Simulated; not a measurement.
# AlH₃ (quintet): one geometry, many settings

What do other methods and options give for AlH₃ (quintet) at this geometry, and how long do they take?

Computed with an electronic-structure code, Gaussian basis. Level: the settings change from run to run.

28 further runs of the same task are left out: 6 for a known fault of the program, 8 that didn't finish, 14 set aside as unsound or not needed.

### Step 1. The geometry

The geometry is a PBE0/def2-TZVP stationary point (not a proven minimum) of the parent state, kept for this charge and spin.

4 atoms, charge 0, spin multiplicity 5.

Atoms are counted from 1 here; the program's logs count them from 0.

Bond lengths: Al1–H2 1.590 Å, Al1–H3 1.843 Å, Al1–H4 1.843 Å, H3–H4 0.841 Å. Angles: H2–Al1–H3 101.8°, H2–Al1–H4 101.8°, H3–Al1–H4 26.4°, Al1–H3–H4 76.8°, Al1–H4–H3 76.8°.

As a file:

```xyz
4

Al    0.00000    0.07441   -0.09563
H     0.00000   -1.37241   -0.75398
H     0.42065   -0.30977    1.65699
H    -0.42065   -0.30977    1.65699
```

### Step 2. MRCISD+Q(6,7)/def2-SVP

Input file in.yaml:

```yaml
crystal:
  periodic: [false, false, false]
  atoms:
    - {symbol: Al, position_ang: [0.000000, 0.074413, -0.095633]}
    - {symbol: H, position_ang: [0.000000, -1.372409, -0.753982]}
    - {symbol: H, position_ang: [0.420650, -0.309773, 1.656991]}
    - {symbol: H, position_ang: [-0.420650, -0.309773, 1.656991]}
basis:
  gaussian: {orbitals: def2-SVP}
magnetization: {spin_polarized: false, initial_magnetization: 4}
correlation: {method: fic_mrcisd_q, electrons: outside_noble_gas, active_space: {window: {electrons: 6, orbitals: 7}}}
```

Command:

```
> dft run in.yaml --threads 1 --pin off --events-out ev --progress --plain --max-ram 2393MiB
```

What it wrote:

```text
Functional definition: HF
  name "HF"
  cite "Fock, Z. Phys. 61, 126 (1930) doi:10.1007/BF01340294"
  parent pbe
  exchange = exact_x
  correlation = 0
315 factors; integrals over basis functions are off by at most 1.1e-3 eV
mean field evaluation 1: about -6616.1861 eV, gradient 1.1e1 eV
mean field evaluation 2: about -6616.1892 eV, gradient 1.1e1 eV
mean field evaluation 4: about -6618.1574 eV, gradient 1.6e0 eV
mean field evaluation 8: about -6618.2082 eV, gradient 9.0e-4 eV
mean field evaluation 16: about -6618.1229 eV, gradient 1.4e0 eV
mean field -6618.20817792 eV, -243.2146645558 hartree, gradient 5.2e-6 eV, S^2 6.000000; 2 other end points of the search recorded, 0 dependent functions left out
reference -6618.20817792 eV, -243.2146645558 hartree; 10, 6 occupied and 23, 27 virtual orbitals, 315 factors
state -6618.92927437 eV, -243.2411643617 hartree
contracted CI cycle   1: correlation 0.00000000 eV, 0.0000000000 hartree, residual 7.11e0 eV
contracted CI cycle   2: correlation -0.87999452 eV, -0.0323392022 hartree, residual 1.59e0 eV
contracted CI cycle   3: correlation -0.92840287 eV, -0.0341181761 hartree, residual 4.54e-1 eV
contracted CI cycle   4: correlation -0.93258586 eV, -0.0342718980 hartree, residual 1.60e-1 eV
contracted CI cycle   5: correlation -0.93309658 eV, -0.0342906667 hartree, residual 5.44e-2 eV
contracted CI cycle   6: correlation -0.93316593 eV, -0.0342932154 hartree, residual 2.26e-2 eV
contracted CI cycle   7: correlation -0.93317921 eV, -0.0342937035 hartree, residual 1.11e-2 eV
contracted CI cycle   8: correlation -0.93318195 eV, -0.0342938040 hartree, residual 4.39e-3 eV
contracted CI cycle   9: correlation -0.93318238 eV, -0.0342938198 hartree, residual 1.80e-3 eV
contracted CI cycle  10: correlation -0.93318245 eV, -0.0342938225 hartree, residual 7.51e-4 eV
state -6618.92927437 eV, -243.2411643617 hartree; corrected -6619.88496197 eV, -243.2762852333 hartree
Total energy: -6619.88496197 eV, -243.2762852333 hartree
```

Run time: 0.9 s. Hardware: 1 thread of Arm Neoverse V2, shared host.

From the report: 72 determinants; active occupations 1.97, 1.00, 1.00, 1.00, 1.00, 0.03, 0.01.

### Step 3. MRCISD+Q(4,7)/6-31G*

in.yaml, as its differences from that of step 2:

```diff
@@ -8,4 +8,5 @@
 basis:
-  gaussian: {orbitals: def2-SVP}
+  gaussian: {orbitals: "6-31G*"}
 magnetization: {spin_polarized: false, initial_magnetization: 4}
-correlation: {method: fic_mrcisd_q, electrons: outside_noble_gas, active_space: {window: {electrons: 6, orbitals: 7}}}
+correlation: {method: fic_mrcisd_q, electrons: all, active_space: {window: {electrons: 4, orbitals: 7}, states: [{multiplicity: 5, weights: [1, 0.5, 0.5]}]}}
+accuracy: high
```

Launched as before.

What it wrote:

```text
Functional definition: HF
  name "HF"
  cite "Fock, Z. Phys. 61, 126 (1930) doi:10.1007/BF01340294"
  parent pbe
  exchange = exact_x
  correlation = 0
472 factors; integrals over basis functions are off by at most 3.0e-9 eV
mean field evaluation 1: about -6617.2223 eV, gradient 1.1e1 eV
mean field evaluation 2: about -6617.2249 eV, gradient 1.1e1 eV
mean field evaluation 4: about -6619.3947 eV, gradient 1.5e0 eV
mean field evaluation 8: about -6619.4483 eV, gradient 2.0e-3 eV
mean field evaluation 16: about -6618.8909 eV, gradient 2.8e0 eV
mean field -6619.44830241 eV, -243.2602382904 hartree, gradient 1.9e-8 eV, S^2 6.000000; 2 other end points of the search recorded, 0 dependent functions left out
reference -6619.44830241 eV, -243.2602382904 hartree; 10, 6 occupied and 15, 19 virtual orbitals, 472 factors
state -6619.47184729 eV, -243.2611035487 hartree
state -6618.49380558 eV, -243.2251611789 hartree
state -6617.65075730 eV, -243.1941797260 hartree
contracted CI cycle   1: correlation 0.00000000 eV, 0.0000000000 hartree, residual 1.02e1 eV
contracted CI cycle   2: correlation -1.38438515 eV, -0.0508752160 hartree, residual 2.19e0 eV
contracted CI cycle   3: correlation -1.45855491 eV, -0.0536009042 hartree, residual 6.16e-1 eV
contracted CI cycle   4: correlation -1.46651119 eV, -0.0538932921 hartree, residual 1.92e-1 eV
contracted CI cycle   5: correlation -1.46768172 eV, -0.0539363085 hartree, residual 1.09e-1 eV
contracted CI cycle   6: correlation -1.46796887 eV, -0.0539468610 hartree, residual 4.45e-2 eV
contracted CI cycle   7: correlation -1.46800897 eV, -0.0539483344 hartree, residual 1.40e-2 eV
contracted CI cycle   8: correlation -1.46801264 eV, -0.0539484696 hartree, residual 4.78e-3 eV
contracted CI cycle   9: correlation -1.46801310 eV, -0.0539484862 hartree, residual 1.69e-3 eV
contracted CI cycle  10: correlation -1.46801315 eV, -0.0539484881 hartree, residual 5.23e-4 eV
contracted CI cycle  11: correlation -1.46801315 eV, -0.0539484883 hartree, residual 2.00e-4 eV
contracted CI cycle  12: correlation -1.46801315 eV, -0.0539484883 hartree, residual 7.97e-5 eV
contracted CI cycle  13: correlation -1.46801315 eV, -0.0539484883 hartree, residual 2.67e-5 eV
contracted CI cycle  14: correlation -1.46801315 eV, -0.0539484883 hartree, residual 9.23e-6 eV
state -6619.47184729 eV, -243.2611035487 hartree; corrected -6620.99717902 eV, -243.3171584559 hartree
contracted CI cycle   1: correlation 0.00000000 eV, 0.0000000000 hartree, residual 1.02e1 eV
contracted CI cycle   2: correlation -1.34215287 eV, -0.0493232082 hartree, residual 2.25e0 eV
contracted CI cycle   3: correlation -1.41385659 eV, -0.0519582713 hartree, residual 5.92e-1 eV
contracted CI cycle   4: correlation -1.42053376 eV, -0.0522036528 hartree, residual 1.65e-1 eV
contracted CI cycle   5: correlation -1.42129417 eV, -0.0522315974 hartree, residual 8.31e-2 eV
contracted CI cycle   6: correlation -1.42148153 eV, -0.0522384828 hartree, residual 3.56e-2 eV
contracted CI cycle   7: correlation -1.42150975 eV, -0.0522395198 hartree, residual 1.29e-2 eV
contracted CI cycle   8: correlation -1.42151340 eV, -0.0522396539 hartree, residual 5.57e-3 eV
contracted CI cycle   9: correlation -1.42151408 eV, -0.0522396789 hartree, residual 2.08e-3 eV
contracted CI cycle  10: correlation -1.42151416 eV, -0.0522396820 hartree, residual 7.15e-4 eV
contracted CI cycle  11: correlation -1.42151418 eV, -0.0522396824 hartree, residual 3.05e-4 eV
contracted CI cycle  12: correlation -1.42151418 eV, -0.0522396825 hartree, residual 1.13e-4 eV
contracted CI cycle  13: correlation -1.42151418 eV, -0.0522396825 hartree, residual 3.44e-5 eV
contracted CI cycle  14: correlation -1.42151418 eV, -0.0522396825 hartree, residual 1.06e-5 eV
contracted CI cycle  15: correlation -1.42151418 eV, -0.0522396825 hartree, residual 4.32e-6 eV
state -6618.49380558 eV, -243.2251611789 hartree; corrected -6619.96693721 eV, -243.2792977676 hartree
contracted CI cycle   1: correlation 0.00000000 eV, 0.0000000000 hartree, residual 1.01e1 eV
contracted CI cycle   2: correlation -1.36244746 eV, -0.0500690207 hartree, residual 2.46e0 eV
contracted CI cycle   3: correlation -1.48591351 eV, -0.0546063145 hartree, residual 1.27e0 eV
contracted CI cycle   4: correlation -1.52107222 eV, -0.0558983731 hartree, residual 5.55e-1 eV
contracted CI cycle   5: correlation -1.52908045 eV, -0.0561926701 hartree, residual 2.52e-1 eV
contracted CI cycle   6: correlation -1.53030594 eV, -0.0562377060 hartree, residual 8.25e-2 eV
contracted CI cycle   7: correlation -1.53043337 eV, -0.0562423888 hartree, residual 2.58e-2 eV
contracted CI cycle   8: correlation -1.53044671 eV, -0.0562428794 hartree, residual 8.90e-3 eV
contracted CI cycle   9: correlation -1.53044799 eV, -0.0562429262 hartree, residual 2.59e-3 eV
contracted CI cycle  10: correlation -1.53044809 eV, -0.0562429301 hartree, residual 8.12e-4 eV
contracted CI cycle  11: correlation -1.53044810 eV, -0.0562429304 hartree, residual 2.47e-4 eV
contracted CI cycle  12: correlation -1.53044811 eV, -0.0562429305 hartree, residual 1.09e-4 eV
contracted CI cycle  13: correlation -1.53044811 eV, -0.0562429305 hartree, residual 4.21e-5 eV
contracted CI cycle  14: correlation -1.53044811 eV, -0.0562429305 hartree, residual 1.29e-5 eV
contracted CI cycle  15: correlation -1.53044811 eV, -0.0562429305 hartree, residual 5.18e-6 eV
state -6617.65075730 eV, -243.1941797260 hartree; corrected -6619.31755666 eV, -243.2554334728 hartree
Total energy: -6620.31971298 eV, -243.2922620381 hartree
```

Wall time 2.6 s (1 thread of Arm Neoverse V2, shared host).

From the report: 20 determinants; active occupations (of the averaged states) 1.00, 1.00, 1.00, 0.50, 0.25, 0.25, 0.00.

### Step 4. NEVPT2(6,9)/def2-mTZVP

Input file in.yaml:

```yaml
crystal:
  periodic: [false, false, false]
  atoms:
    - {symbol: Al, position_ang: [0.000000, 0.074413, -0.095633]}
    - {symbol: H, position_ang: [0.000000, -1.372409, -0.753982]}
    - {symbol: H, position_ang: [0.420650, -0.309773, 1.656991]}
    - {symbol: H, position_ang: [-0.420650, -0.309773, 1.656991]}
basis:
  gaussian: {orbitals: def2-mTZVP}
magnetization: {spin_polarized: false, initial_magnetization: 4}
correlation: {method: sc_nevpt2, electrons: valence, active_space: {window: {electrons: 6, orbitals: 9}}}
scf: {lower_state_search: light}
```

Launched as before.

What it wrote:

```text
Functional definition: HF
  name "HF"
  cite "Fock, Z. Phys. 61, 126 (1930) doi:10.1007/BF01340294"
  parent pbe
  exchange = exact_x
  correlation = 0
303 factors; integrals over basis functions are off by at most 1.1e-3 eV
mean field evaluation 1: about -6617.8643 eV, gradient 1.1e1 eV
mean field evaluation 2: about -6617.8667 eV, gradient 1.1e1 eV
mean field evaluation 4: about -6620.0355 eV, gradient 1.7e0 eV
mean field evaluation 8: about -6620.1060 eV, gradient 1.6e-3 eV
mean field evaluation 16: about -6619.4555 eV, gradient 1.1e0 eV
mean field evaluation 32: about -6620.0719 eV, gradient 1.0e0 eV
mean field -6620.10601034 eV, -243.2844086109 hartree, gradient 1.9e-6 eV, S^2 6.000000; 4 other end points of the search recorded, 0 dependent functions left out
reference -6620.10601034 eV, -243.2844086109 hartree; 10, 6 occupied and 21, 25 virtual orbitals, 303 factors
state -6620.95543331 eV, -243.3156243293 hartree
state -6620.95543331 eV, -243.3156243293 hartree; corrected -6621.20106526 eV, -243.3246511371 hartree
Total energy: -6621.20106526 eV, -243.3246511371 hartree
```

Wall time 5.5 s (1 thread of Arm Neoverse V2, shared host).

From the report: 558 determinants; active occupations 1.96, 1.00, 1.00, 1.00, 1.00, 0.03, 0.01, 0.00, 0.00.

### Step 5. MP2 on ROHF/6-31++G**

in.yaml, as its differences from that of step 4:

```diff
@@ -8,5 +8,5 @@
 basis:
-  gaussian: {orbitals: def2-mTZVP}
+  gaussian: {orbitals: "6-31++G**"}
 magnetization: {spin_polarized: false, initial_magnetization: 4}
-correlation: {method: sc_nevpt2, electrons: valence, active_space: {window: {electrons: 6, orbitals: 9}}}
-scf: {lower_state_search: light}
+correlation: {method: mp2, electrons: outside_noble_gas}
+scf: {lower_state_search: full}
```

The command is unchanged.

What it wrote:

```text
Functional definition: HF
  name "HF"
  cite "Fock, Z. Phys. 61, 126 (1930) doi:10.1007/BF01340294"
  parent pbe
  exchange = exact_x
  correlation = 0
351 factors; integrals over basis functions are off by at most 1.3e-3 eV
mean field evaluation 1: about -6617.0273 eV, gradient 1.1e1 eV
mean field evaluation 2: about -6617.0309 eV, gradient 1.1e1 eV
mean field evaluation 4: about -6619.8541 eV, gradient 2.1e0 eV
mean field evaluation 8: about -6619.9939 eV, gradient 4.5e-2 eV
mean field evaluation 16: about -6619.5218 eV, gradient 2.5e0 eV
mean field evaluation 32: about -6619.7781 eV, gradient 3.4e0 eV
mean field evaluation 64: about -6619.9939 eV, gradient 3.0e-2 eV
mean field evaluation 96: about -6619.9939 eV, gradient 1.2e-6 eV
mean field -6619.99387368 eV, -243.2802876648 hartree, gradient 5.0e-6 eV, S^2 6.000000; 12 other end points of the search recorded, 0 dependent functions left out
mean field evaluation 128: about -6618.8360 eV, gradient 1.5e-4 eV
5 core orbitals not correlated: weight in the atoms' cores, before any rotation towards them, 1.000 or more for the frozen orbitals, at most 0.000 for the correlated occupied ones
reference -6619.99387368 eV, -243.2802876648 hartree; 5, 1 occupied and 31, 35 virtual orbitals, 351 factors
second order -1.22477773 eV of doubles, -0.01038066 eV of singles
Total energy: -6621.22903207 eV, -243.3256788984 hartree
```

Wall time 0.57 s (1 thread of Arm Neoverse V2, shared host).

### Step 6. BCCD(T) on UHF/cc-pVDZ

in.yaml, as its differences from that of step 5:

```diff
@@ -8,5 +8,5 @@
 basis:
-  gaussian: {orbitals: "6-31++G**"}
-magnetization: {spin_polarized: false, initial_magnetization: 4}
-correlation: {method: mp2, electrons: outside_noble_gas}
-scf: {lower_state_search: full}
+  gaussian: {orbitals: cc-pVDZ}
+magnetization: {spin_polarized: true, initial_magnetization: 4}
+correlation: {method: bccd_t, electrons: valence}
+scf: {lower_state_search: off}
```

Launched as before.

What it wrote:

```text
Functional definition: HF
  name "HF"
  cite "Fock, Z. Phys. 61, 126 (1930) doi:10.1007/BF01340294"
  parent pbe
  exchange = exact_x
  correlation = 0
these checks for a lower state are left out or cut short: stability, starts, cluster_reference, orbital_swaps, neighbouring_geometries, increment
310 factors; integrals over basis functions are off by at most 9.4e-4 eV
mean field evaluation 1: about -6618.7450 eV, gradient 8.1e0 eV
mean field evaluation 2: about -6618.7493 eV, gradient 8.1e0 eV
mean field evaluation 4: about -6620.2800 eV, gradient 1.7e0 eV
mean field evaluation 8: about -6620.3958 eV, gradient 1.2e-2 eV
mean field -6620.39582159 eV, -243.2950589778 hartree, gradient 2.9e-6 eV, S^2 6.001435; 0 other end points of the search recorded, 0 dependent functions left out
5 core orbitals not correlated: weight in the atoms' cores, before any rotation towards them, 1.000 or more for the frozen orbitals, at most 0.000 for the correlated occupied ones
reference -6620.39582159 eV, -243.2950589778 hartree; 5, 1 occupied and 23, 27 virtual orbitals, 310 factors
second order -1.28680847 eV of doubles, -0.00000000 eV of singles
cycle   1  -1.59081373 eV  change   -3.0e-1 eV  update   4.7e-2
cycle   2  -1.72564501 eV  change   -1.3e-1 eV  update   2.1e-2
cycle   3  -1.72921243 eV  change   -3.6e-3 eV  update   8.0e-3
cycle   4  -1.73093573 eV  change   -1.7e-3 eV  update   3.6e-3
cycle   5  -1.73073977 eV  change    2.0e-4 eV  update   1.6e-3
cycle   6  -1.73046317 eV  change    2.8e-4 eV  update   6.7e-4
cycle   7  -1.73067626 eV  change   -2.1e-4 eV  update   3.5e-4
cycle   8  -1.73058722 eV  change    8.9e-5 eV  update   2.4e-4
cycle   9  -1.73054364 eV  change    4.4e-5 eV  update   1.6e-4
cycle  10  -1.73059328 eV  change   -5.0e-5 eV  update   6.5e-5
cycle  11  -1.73060188 eV  change   -8.6e-6 eV  update   2.5e-5
cycle  12  -1.73059097 eV  change    1.1e-5 eV  update   9.0e-6
cycle  13  -1.73058792 eV  change    3.0e-6 eV  update   2.9e-6
perturbative correction -0.02724290 eV, -0.0010011582 hartree
Total energy: -6622.15365241 eV, -243.3596580692 hartree
Checks for a lower state left out: stability, starts, cluster_reference, orbital_swaps, neighbouring_geometries, increment
```

Run time: 0.39 s. Hardware: 1 thread of Arm Neoverse V2, shared host.

From the report: ⟨S²⟩ of the determinant 6.001 (pure quintet: 6.00); correlation -1.7578 eV; largest double amplitude 0.04.

### Step 7. CCSDT(Q)/B/6-31G

in.yaml, as its differences from that of step 6:

```diff
@@ -8,5 +8,5 @@
 basis:
-  gaussian: {orbitals: cc-pVDZ}
+  gaussian: {orbitals: 6-31G}
 magnetization: {spin_polarized: true, initial_magnetization: 4}
-correlation: {method: bccd_t, electrons: valence}
-scf: {lower_state_search: off}
+hamiltonian: {xc: {name: r2SCAN}}
+correlation: {method: ccsdt_q_b, electrons: all}
```

The command is unchanged.

What it wrote:

```text
Functional definition: r2SCAN
  name "r2SCAN"
  cite "Furness, Kaplan, Ning, Perdew & Sun, J. Phys. Chem. Lett. 11, 8208 (2020) doi:10.1021/acs.jpclett.0c02405"
  cite "Furness, Kaplan, Ning, Perdew & Sun, J. Phys. Chem. Lett. 11, 9248 (2020) doi:10.1021/acs.jpclett.0c03077"
  parent r2scan
  parameter k0 = 0.174
  parameter k1 = 0.065
  parameter a1 = 4.9479
  exchange = r2scan_x(k0 = k0, k1 = k1, a1 = a1)
  correlation = r2scan_c
408 factors; integrals over basis functions are off by at most 6.7e-8 eV
mean field evaluation 1: about -6632.2716 eV, gradient 5.6e0 eV
mean field evaluation 2: about -6632.2640 eV, gradient 5.6e0 eV
mean field evaluation 4: about -6632.7473 eV, gradient 9.2e-1 eV
mean field evaluation 8: about -6632.7605 eV, gradient 4.6e-3 eV
mean field evaluation 16: about -6632.7605 eV, gradient 3.2e-6 eV
mean field -6632.76045658 eV, -243.7494509330 hartree, gradient 3.2e-6 eV, S^2 6.000555; 0 other end points of the search recorded, 0 dependent functions left out
reference -6618.66034626 eV, -243.2312814359 hartree; 10, 6 occupied and 9, 13 virtual orbitals, 408 factors
second order -0.79090740 eV of doubles, -0.12522039 eV of singles
cycle   1  -1.12714322 eV  change   -2.1e-1 eV  update   4.8e-2
cycle   2  -1.26319544 eV  change   -1.4e-1 eV  update   2.1e-2
cycle   3  -1.26543070 eV  change   -2.2e-3 eV  update   5.1e-3
cycle   4  -1.26779533 eV  change   -2.4e-3 eV  update   2.7e-3
cycle   5  -1.26863794 eV  change   -8.4e-4 eV  update   1.6e-3
cycle   6  -1.26889659 eV  change   -2.6e-4 eV  update   8.2e-4
cycle   7  -1.26923249 eV  change   -3.4e-4 eV  update   4.1e-4
cycle   8  -1.26925279 eV  change   -2.0e-5 eV  update   2.4e-4
cycle   9  -1.26914667 eV  change    1.1e-4 eV  update   1.4e-4
cycle  10  -1.26914090 eV  change    5.8e-6 eV  update   9.1e-5
cycle  11  -1.26914581 eV  change   -4.9e-6 eV  update   5.1e-5
cycle  12  -1.26914454 eV  change    1.3e-6 eV  update   2.2e-5
cycle  13  -1.26912689 eV  change    1.8e-5 eV  update   9.7e-6
cycle  14  -1.26912590 eV  change    9.9e-7 eV  update   4.3e-6
cycle  15  -1.26912636 eV  change   -4.6e-7 eV  update   2.2e-6
cycle  16  -1.26912714 eV  change   -7.7e-7 eV  update   8.4e-7
perturbative correction -0.00006692 eV, -0.0000024593 hartree
Total energy: -6619.92954032 eV, -243.2779234573 hartree
```

Run time: 6.5 s. Hardware: 1 thread of Arm Neoverse V2, shared host.

From the report: ⟨S²⟩ of the determinant 6.001 (pure quintet: 6.00); correlation -1.2692 eV; T1 0.020; largest double amplitude 0.07. The orbitals are Kohn-Sham ones, so correlation energy and T1 don't compare with those on Hartree-Fock orbitals.

(Continued in part 2 of 2.)
